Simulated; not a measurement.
CaCl₂ (Pnnm, No. 58), treated with r²SCAN (plane waves, PAW).

Run with plane-wave cutoff 500 eV, 8×6×6 k mesh (along the axes of the cell as run), gaussian smearing 0.02 eV, scalar-relativistic PAW data made under PBE.

Computed at the level's own relaxed cell.

Task: What does this level give for the volume per atom and band gap?

Result: 
- volume per atom: 28.08 Å³/atom
- band gap: 6.02 eV (on the SCF k mesh)

Measured, for comparison: band gap 6.9 eV (temperature not stated, not corrected to a static lattice; as tabulated in Aguado et al. (1999), arXiv:cond-mat/9901145). Computed (rounded) less measured: band gap -0.88 eV.

Computed values are for the static lattice.

Cost on a shared machine: roughly 100 core-seconds.

The program is a quantum-chemistry and plane-wave code.
